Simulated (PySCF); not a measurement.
Molecule: `CP(C)P(F)F`, C$_{2}$H$_{6}$F$_{2}$P$_{2}$.

Geometry:
```json
{"atom": "C1", "x (Å)": "-0.506", "y (Å)": "-1.330", "z (Å)": "-0.707"}
{"atom": "P2", "x (Å)": "-0.115", "y (Å)": "-0.306", "z (Å)": "0.792"}
{"atom": "C3", "x (Å)": "1.586", "y (Å)": "0.298", "z (Å)": "0.356"}
{"atom": "P4", "x (Å)": "-1.198", "y (Å)": "1.494", "z (Å)": "0.048"}
{"atom": "F5", "x (Å)": "-2.686", "y (Å)": "0.886", "z (Å)": "0.241"}
{"atom": "F6", "x (Å)": "-1.110", "y (Å)": "2.379", "z (Å)": "1.398"}
{"atom": "H7", "x (Å)": "0.076", "y (Å)": "-2.262", "z (Å)": "-0.659"}
{"atom": "H8", "x (Å)": "-0.280", "y (Å)": "-0.827", "z (Å)": "-1.662"}
{"atom": "H9", "x (Å)": "-1.573", "y (Å)": "-1.597", "z (Å)": "-0.685"}
{"atom": "H10", "x (Å)": "1.877", "y (Å)": "1.092", "z (Å)": "1.059"}
{"atom": "H11", "x (Å)": "1.673", "y (Å)": "0.678", "z (Å)": "-0.675"}
{"atom": "H12", "x (Å)": "2.295", "y (Å)": "-0.534", "z (Å)": "0.483"}
```

Spin–spin couplings on one PBE0-D3(BJ)/def2-SVP geometry, PySCF 2.14, gas phase, non-relativistic, equivalent pairs averaged (spin–dipole term only in couplings to heteroatoms); isotopes ³¹P; functional B3LYP.

Reference values (Hz): ¹J(P4,P2) = 250.0 (measured; solution; George Maxwell Hunter, The Preparation and Properties of Some Difluorophosphites, PhD thesis, University of Edinburgh, 1981).

**Question.** How do the couplings (Hz) change with the basis set? Times are CPU seconds on 1 thread of an Arm Neoverse V1, shared host. Far from the basis limit: 6-31G*, pcJ-0, def2-TZVP, cc-pVTZ.

**Answer.** 
| basis set | functions | ¹J(P4,P2) | abs. error | core-s |
| --- | --- | --- | --- | --- |
| 6-31G* | 104 | -159.8 | 90.2 | 21 |
| pcJ-0 | 104 | -359.6 | 109.6 | 16 |
| def2-TZVP | 234 | -205.3 | 44.7 | 66 |
| cc-pVTZ | 272 | -243.8 | 6.2 | 87 |

Errors compare magnitudes, without vibrational corrections. Closest: cc-pVTZ; furthest: pcJ-0.

The Fermi-contact term samples the wavefunction at the nucleus, which is why sets with added tight s functions (names with J) are made for couplings. Agreement of an ordinary basis with the reference is then largely a cancellation of errors.
